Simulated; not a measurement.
# PH+ (doublet): correlated methods under varied settings at distance P1–H2 = 1.539 Å

What do other methods and options give for PH+ (doublet) at this geometry, and how long do they take?

The runs use an electronic-structure code, Gaussian basis; the settings change from run to run.

27 further runs of the same task are left out: 1 for a known fault of the program, 20 that didn't finish, 6 set aside as unsound or not needed.

**1. The system**

The geometry derives from a PBE0/def2-TZVP stationary point (not a proven minimum). One bond is set to the value named and the two fragments are kept rigid.

2 atoms, charge 1, spin multiplicity 2.

Atoms are counted from 1 here; the program's logs count them from 0.

Bond lengths: P1–H2 1.539 Å.

**2. CISD/def2-TZVP**

Input file in.yaml:

```yaml
crystal:
  periodic: [false, false, false]
  atoms:
    - {symbol: P, position_ang: [0.000000, 0.000000, 0.000000]}
    - {symbol: H, position_ang: [0.000000, 0.000000, 1.539000]}
basis:
  gaussian: {orbitals: def2-TZVP}
total_charge: 1
magnetization: {spin_polarized: false, initial_magnetization: 1}
correlation: {active_space: {ras: {orbitals: [2, 1, 35], electrons: 5, max_holes: 2, max_particles: 2}, fixed_orbitals: true}}
```

Run with:

```console
dft run in.yaml --threads 1 --pin off --events-out ev --progress --plain --max-ram 2393MiB
```

The log of the run:

```text
Functional definition: HF
  name "HF"
  cite "Fock, Z. Phys. 61, 126 (1930) doi:10.1007/BF01340294"
  parent pbe
  exchange = exact_x
  correlation = 0
262 factors; integrals over basis functions are off by at most 7.8e-4 eV
mean field evaluation 1: about -9276.8524 eV, gradient 6.6e0 eV
mean field evaluation 2: about -9276.8581 eV, gradient 6.6e0 eV
mean field evaluation 4: about -9277.0700 eV, gradient 3.2e-1 eV
mean field evaluation 8: about -9277.0703 eV, gradient 3.4e-3 eV
mean field evaluation 16: about -9277.0703 eV, gradient 5.4e-4 eV
mean field -9277.07029495 eV, -340.9260451155 hartree, gradient 6.2e-6 eV, S^2 0.750000; 2 other end points of the search recorded, 0 dependent functions left out
reference -9277.07029495 eV, -340.9260451155 hartree; 8, 7 occupied and 35, 36 virtual orbitals, 262 factors
state -9280.21118732 eV, -341.0414707809 hartree
Total energy: -9280.21118732 eV, -341.0414707809 hartree
```

It took 0.72 s on 1 thread of Arm Neoverse V1, shared host.

From the report: 3,948 determinants.

**3. MRCISD+Q(relaxed)(3,9)/6-31G***

Input file in.yaml:

```yaml
crystal:
  periodic: [false, false, false]
  atoms:
    - {symbol: P, position_ang: [0.000000, 0.000000, 0.000000]}
    - {symbol: H, position_ang: [0.000000, 0.000000, 1.539000]}
basis:
  gaussian: {orbitals: "6-31G*"}
total_charge: 1
magnetization: {spin_polarized: false, initial_magnetization: 1}
correlation: {method: fic_mrcisd_q_relaxed, electrons: valence, active_space: {window: {electrons: 3, orbitals: 9}, states: [{multiplicity: 2, weights: [1, 1, 0.5]}], root: 2}}
scf: {lower_state_search: off}
```

Same command.

The log of the run (excerpt; [...] marks lines left out):

```text
Functional definition: HF
  name "HF"
  cite "Fock, Z. Phys. 61, 126 (1930) doi:10.1007/BF01340294"
  parent pbe
[...]
317 factors; integrals over basis functions are off by at most 4.7e-8 eV
[...]
mean field -9276.30330517 eV, -340.8978587609 hartree, gradient 1.6e-6 eV, S^2 0.750000; 0 other end points of the search recorded, 0 dependent functions left out
reference -9276.30330517 eV, -340.8978587609 hartree; 8, 7 occupied and 13, 14 virtual orbitals, 317 factors
state -9277.52083879 eV, -340.9426022961 hartree
state -9277.52083879 eV, -340.9426022961 hartree
state -9273.14982639 eV, -340.7819705532 hartree
contracted CI cycle   1: correlation 0.00000000 eV, 0.0000000000 hartree, residual 8.01e0 eV
contracted CI cycle   2: correlation -1.25122996 eV, -0.0459818530 hartree, residual 1.89e0 eV
[...]
contracted CI cycle   4: correlation -2.30659445 eV, -0.0847657827 hartree, residual 6.91e-1 eV
contracted CI cycle   5: correlation -2.31892990 eV, -0.0852191020 hartree, residual 2.57e-1 eV
contracted CI cycle   6: correlation -2.32062969 eV, -0.0852815682 hartree, residual 1.01e-1 eV
contracted CI cycle   7: correlation -2.32083758 eV, -0.0852892079 hartree, residual 3.37e-2 eV
contracted CI cycle   8: correlation -2.32086060 eV, -0.0852900541 hartree, residual 9.94e-3 eV
contracted CI cycle   9: correlation -2.32086270 eV, -0.0852901312 hartree, residual 3.19e-3 eV
contracted CI cycle  10: correlation -2.32086291 eV, -0.0852901387 hartree, residual 9.92e-4 eV
contracted CI cycle  11: correlation -2.32086293 eV, -0.0852901394 hartree, residual 2.49e-4 eV
state -9273.14982639 eV, -340.7819705532 hartree; corrected -9275.90251690 eV, -340.8831300636 hartree
Total energy: -9275.90251690 eV, -340.8831300636 hartree
Checks for a lower state left out: stability, starts, cluster_reference, orbital_swaps, neighbouring_geometries, increment
```

Run time: 7 s. Hardware: 1 thread of Arm Neoverse V1, shared host; peak memory 0.3 GiB.

From the report: 82 determinants; active occupations (of the averaged states) 1.74, 0.61, 0.61, 0.02, 0.01, 0.01, 0.01, 0.00, 0.00.

**4. CISDT/STO-3G**

Input file in.yaml:

```yaml
crystal:
  periodic: [false, false, false]
  atoms:
    - {symbol: P, position_ang: [0.000000, 0.000000, 0.000000]}
    - {symbol: H, position_ang: [0.000000, 0.000000, 1.539000]}
basis:
  gaussian: {orbitals: STO-3G}
total_charge: 1
magnetization: {spin_polarized: false, initial_magnetization: 1}
correlation: {active_space: {ras: {orbitals: [2, 1, 2], electrons: 5, max_holes: 3, max_particles: 3}, fixed_orbitals: true}}
```

The command is unchanged.

The log of the run:

```text
Functional definition: HF
  name "HF"
  cite "Fock, Z. Phys. 61, 126 (1930) doi:10.1007/BF01340294"
  parent pbe
  exchange = exact_x
  correlation = 0
102 factors; integrals over basis functions are off by at most 1.3e-5 eV
mean field evaluation 1: about -9175.1359 eV, gradient 2.9e0 eV
mean field evaluation 2: about -9175.1353 eV, gradient 2.8e0 eV
mean field evaluation 4: about -9175.1813 eV, gradient 3.9e-2 eV
mean field evaluation 8: about -9175.1813 eV, gradient 1.7e-6 eV
mean field -9175.18127775 eV, -337.1816927960 hartree, gradient 1.7e-6 eV, S^2 0.750000; 2 other end points of the search recorded, 0 dependent functions left out
reference -9175.18127775 eV, -337.1816927960 hartree; 8, 7 occupied and 2, 3 virtual orbitals, 102 factors
state -9176.29412741 eV, -337.2225892667 hartree
Total energy: -9176.29412741 eV, -337.2225892667 hartree
```

Wall time 0.06 s (1 thread of Arm Neoverse V1, shared host).

From the report: 23 determinants.

**5. HF/cc-pVTZ**

Input file in.yaml:

```yaml
crystal:
  periodic: [false, false, false]
  atoms:
    - {symbol: P, position_ang: [0.000000, 0.000000, 0.000000]}
    - {symbol: H, position_ang: [0.000000, 0.000000, 1.539000]}
basis:
  gaussian: {orbitals: cc-pVTZ, point_charges: [{charge: -1.00, position_ang: [4.393, 0.034, -0.651]}]}
total_charge: 1
magnetization: {spin_polarized: false, initial_magnetization: 1}
hamiltonian: {xc: hf}
output: {orbitals: {seedname: orbitals}}
```

Same command.

The log of the run:

```text
Functional definition: HF
  name "HF"
  cite "Fock, Z. Phys. 61, 126 (1930) doi:10.1007/BF01340294"
  parent pbe
  exchange = exact_x
  correlation = 0
418 factors; their error is unknown
mean field evaluation 1: about -9279.9814 eV, gradient 6.4e0 eV
mean field evaluation 2: about -9280.1856 eV, gradient 1.6e0 eV
mean field evaluation 4: about -9280.1988 eV, gradient 7.4e-2 eV
mean field evaluation 8: about -9280.5596 eV, gradient 1.3e-3 eV
mean field evaluation 16: about -9273.2106 eV, gradient 3.1e1 eV
mean field evaluation 32: about -9280.4894 eV, gradient 3.7e-1 eV
mean field -9280.55961842 eV, -341.0542753878 hartree, gradient 3.7e-6 eV, S^2 0.750000; 2 other end points of the search recorded, 0 dependent functions left out
reference -9280.55961842 eV, -341.0542753878 hartree; 8, 7 occupied and 40, 41 virtual orbitals, 418 factors
Total energy: -9280.55961842 eV, -341.0542753878 hartree
```

Run time: 0.3 s. Hardware: 1 thread of Arm Neoverse V1, shared host.

**6. CCSD(T)/6-31++G****

Input file in.yaml:

```yaml
crystal:
  periodic: [false, false, false]
  atoms:
    - {symbol: P, position_ang: [0.000000, 0.000000, 0.000000]}
    - {symbol: H, position_ang: [0.000000, 0.000000, 1.539000]}
basis:
  gaussian: {orbitals: "6-31++G**"}
total_charge: 1
magnetization: {spin_polarized: true, initial_magnetization: 1}
hamiltonian: {xc: {name: B3LYP}}
correlation: {method: ccsd_t, electrons: outside_noble_gas, diis_vectors: 1}
scf: {omitted_lower_state_checks: [cluster_reference]}
```

Launched as before.

The log of the run (excerpt; [...] marks lines left out):

```text
Functional definition: B3LYP
  name "B3LYP"
  cite "Stephens, Devlin, Chabalowski & Frisch, J. Phys. Chem. 98, 11623 (1994) doi:10.1021/j100096a001"
  cite "Becke, Phys. Rev. A 38, 3098 (1988) doi:10.1103/PhysRevA.38.3098"
  cite "Lee, Yang & Parr, Phys. Rev. B 37, 785 (1988) doi:10.1103/PhysRevB.37.785"
  cite "Vosko, Wilk & Nusair, Can. J. Phys. 58, 1200 (1980) doi:10.1139/p80-159"
[...]
253 factors; integrals over basis functions are off by at most 1.1e-3 eV
[...]
mean field -9292.76423100 eV, -341.5027866273 hartree, gradient 1.5e-6 eV, S^2 0.753170; 2 other end points of the search recorded, 0 dependent functions left out
5 core orbitals not correlated: weight in the atoms' cores, before any rotation towards them, 1.000 or more for the frozen orbitals, at most 0.000 for the correlated occupied ones
reference -9276.35294456 eV, -340.8996829747 hartree; 3, 2 occupied and 21, 22 virtual orbitals, 253 factors
second order -1.97748655 eV of doubles, -0.07939508 eV of singles
cycle   1  -2.46010493 eV  change   -4.0e-1 eV  update   5.2e-2
[...]
cycle  13  -2.66095068 eV  change   -1.1e-6 eV  update   4.4e-6
perturbative correction -0.05028216 eV, -0.0018478352 hartree
Total energy: -9279.06417740 eV, -340.9993189439 hartree
Checks for a lower state left out: cluster_reference
```

It took 0.93 s on 1 thread of Arm Neoverse V1, shared host.

From the report: ⟨S²⟩ of the determinant 0.753 (pure doublet: 0.75); correlation -2.7112 eV; T1 0.009; largest double amplitude 0.07. The orbitals are Kohn-Sham ones, so correlation energy and T1 don't compare with those on Hartree-Fock orbitals.

**7. HF/STO-3G**

Input file in.yaml:

```yaml
crystal:
  periodic: [false, false, false]
  atoms:
    - {symbol: P, position_ang: [0.000000, 0.000000, 0.000000]}
    - {symbol: H, position_ang: [0.000000, 0.000000, 1.539000]}
basis:
  gaussian: {orbitals: STO-3G, fitting: {mean_field: def2-universal-jkfit}, point_charges: [{charge: 1.00, position_ang: [4.173, -0.669, -0.994]}]}
total_charge: 1
magnetization: {spin_polarized: false, initial_magnetization: 1}
hamiltonian: {xc: hf}
output: {orbitals: {seedname: orbitals}}
```

The command is unchanged.

The log of the run:

```text
Functional definition: HF
  name "HF"
  cite "Fock, Z. Phys. 61, 126 (1930) doi:10.1007/BF01340294"
  parent pbe
  exchange = exact_x
  correlation = 0
146 factors; integrals over basis functions are off by at most 8.1e-3 eV
mean field evaluation 1: about -9171.9451 eV, gradient 2.7e0 eV
mean field evaluation 2: about -9171.9857 eV, gradient 3.1e-1 eV
mean field evaluation 4: about -9171.9862 eV, gradient 2.6e-4 eV
mean field evaluation 8: about -9171.8752 eV, gradient 1.0e0 eV
mean field evaluation 16: about -9171.8786 eV, gradient 3.1e-2 eV
mean field -9171.98620724 eV, -337.0642761204 hartree, gradient 4.1e-6 eV, S^2 0.750000; 2 other end points of the search recorded, 0 dependent functions left out
reference -9171.98620724 eV, -337.0642761204 hartree; 8, 7 occupied and 2, 3 virtual orbitals, 146 factors
Total energy: -9171.98620724 eV, -337.0642761204 hartree
```

It took 0.06 s on 1 thread of Arm Neoverse V1, shared host.

**8. HF/cc-pVTZ**

Input file in.yaml:

```yaml
crystal:
  periodic: [false, false, false]
  atoms:
    - {symbol: P, position_ang: [0.000000, 0.000000, 0.000000]}
    - {symbol: H, position_ang: [0.000000, 0.000000, 1.539000]}
basis:
  gaussian: {orbitals: cc-pVTZ}
total_charge: 1
magnetization: {spin_polarized: true, initial_magnetization: 1}
hamiltonian: {xc: hf}
scf: {lower_state_search: off}
output: {orbitals: {seedname: orbitals}}
```

Same command.

The log of the run:

```text
Functional definition: HF
  name "HF"
  cite "Fock, Z. Phys. 61, 126 (1930) doi:10.1007/BF01340294"
  parent pbe
  exchange = exact_x
  correlation = 0
these checks for a lower state are left out or cut short: stability, starts, cluster_reference, orbital_swaps, neighbouring_geometries, increment
418 factors; their error is unknown
mean field evaluation 1: about -9276.6814 eV, gradient 5.8e0 eV
mean field evaluation 2: about -9276.9693 eV, gradient 2.0e0 eV
mean field evaluation 4: about -9277.0183 eV, gradient 1.4e-1 eV
mean field evaluation 8: about -9277.3796 eV, gradient 6.4e-2 eV
mean field -9277.37967109 eV, -340.9374144786 hartree, gradient 2.5e-6 eV, S^2 0.766470; 0 other end points of the search recorded, 0 dependent functions left out
reference -9277.37967109 eV, -340.9374144786 hartree; 8, 7 occupied and 40, 41 virtual orbitals, 418 factors
Total energy: -9277.37967109 eV, -340.9374144786 hartree
Checks for a lower state left out: stability, starts, cluster_reference, orbital_swaps, neighbouring_geometries, increment
```

Wall time 0.12 s (1 thread of Arm Neoverse V1, shared host).

From the report: ⟨S²⟩ of the determinant 0.766 (pure doublet: 0.75).

**9. CASSCF(3,7)/6-31G***

Input file in.yaml:

```yaml
crystal:
  periodic: [false, false, false]
  atoms:
    - {symbol: P, position_ang: [0.000000, 0.000000, 0.000000]}
    - {symbol: H, position_ang: [0.000000, 0.000000, 1.539000]}
basis:
  gaussian: {orbitals: "6-31G*"}
total_charge: 1
magnetization: {spin_polarized: false, initial_magnetization: 1}
correlation: {active_space: {window: {electrons: 3, orbitals: 7}}}
output: {forces: true}
```

Same command.

The log of the run (excerpt; [...] marks lines left out):

```text
Functional definition: HF
  name "HF"
  cite "Fock, Z. Phys. 61, 126 (1930) doi:10.1007/BF01340294"
  parent pbe
[...]
197 factors; integrals over basis functions are off by at most 1.1e-3 eV
[...]
mean field -9276.30331019 eV, -340.8978589453 hartree, gradient 1.6e-6 eV, S^2 0.750000; 2 other end points of the search recorded, 0 dependent functions left out
reference -9276.30331019 eV, -340.8978589453 hartree; 8, 7 occupied and 13, 14 virtual orbitals, 197 factors
state -9277.62774620 eV, -340.9465310711 hartree
[...]
Total energy: -9277.62774620 eV, -340.9465310711 hartree
Atom 0 at     0.000000     0.000000     0.000000 Å, force     0.000000    -0.000000     2.530350 eV/Å
Atom 1 at     0.000000     0.000000     1.539000 Å, force    -0.000000     0.000000    -2.530350 eV/Å
Dipole moment:    -0.000000    -0.000000     0.112917 e Å
```

It took 0.57 s on 1 thread of Arm Neoverse V1, shared host.

From the report: 147 determinants; active occupations 1.93, 0.99, 0.05, 0.01, 0.01, 0.01, 0.01.

**10. CASSCF(1,3)/def2-TZVP**

Input file in.yaml:

```yaml
crystal:
  periodic: [false, false, false]
  atoms:
    - {symbol: P, position_ang: [0.000000, 0.000000, 0.000000]}
    - {symbol: H, position_ang: [0.000000, 0.000000, 1.539000]}
basis:
  gaussian: {orbitals: def2-TZVP}
total_charge: 1
magnetization: {spin_polarized: false, initial_magnetization: 1}
correlation: {active_space: {window: {electrons: 1, orbitals: 3}, states: [{multiplicity: 2, weights: [0.5, 1]}]}}
scf: {lower_state_search: full}
```

The command is unchanged.

The log of the run (excerpt; [...] marks lines left out):

```text
Functional definition: HF
  name "HF"
  cite "Fock, Z. Phys. 61, 126 (1930) doi:10.1007/BF01340294"
  parent pbe
[...]
474 factors; integrals over basis functions are off by at most 2.3e-7 eV
[...]
mean field -9277.07029377 eV, -340.9260450720 hartree, gradient 4.9e-6 eV, S^2 0.750000; 5 other end points of the search recorded, 0 dependent functions left out
reference -9277.07029377 eV, -340.9260450720 hartree; 8, 7 occupied and 35, 36 virtual orbitals, 474 factors
state -9277.06489422 eV, -340.9258466422 hartree
state -9277.06489422 eV, -340.9258466422 hartree
an earlier search ended where averaged states of different weights were degenerate, so these states were given the mean of their weights and the orbitals were optimised with it
Total energy: -9277.06489422 eV, -340.9258466422 hartree
```

It took 0.99 s on 1 thread of Arm Neoverse V1, shared host.

From the report: 3 determinants; active occupations (of the averaged states) 0.50, 0.50, 0.00.

**11. The runs in one table**

Where basis and cores are those of an earlier FCI/cc-pVTZ run (-9280.6697 eV), and the state is the same kind, the miss against it is given.

```tsv
level	correlated	functions	energy (eV)	from FCI (meV)	time
CISD/def2-TZVP	outside noble gas	43	-9280.2112		0.72 s
MRCISD+Q(relaxed)(3,9)/6-31G* (excited root 2 of an average)	valence	21	-9275.9025		7 s
CISDT/STO-3G	valence	10	-9176.2941		0.06 s
HF/cc-pVTZ (beside a point charge)		48	-9280.5596		0.3 s
CCSD(T)/6-31++G** (on B3LYP orbitals)	outside noble gas	29	-9279.0642		0.93 s
HF/STO-3G (beside a point charge)		10	-9171.9862		0.06 s
HF/cc-pVTZ		48	-9277.3797	3290.0	0.12 s
CASSCF(3,7)/6-31G*		21	-9277.6277		0.57 s
CASSCF(1,3)/def2-TZVP (mean of several states)		43	-9277.0649		0.99 s
```

**12. Results**

| quantity | value |
| --- | --- |
| runs | 9 |
| quickest | CISDT/STO-3G, 0.06 s |
| slowest | MRCISD+Q(relaxed)(3,9)/6-31G* (excited root 2 of an average), 7 s |

**Reading.** Total energies in different bases, with other cores or another treatment of relativity can't be set against each other. MRCISD+Q(relaxed)(3,9)/6-31G* (excited root 2 of an average) took 117 times as long as CISDT/STO-3G; the jobs differ in more than the method. Hartree-Fock, CASSCF and CASCI lack dynamic correlation by design.
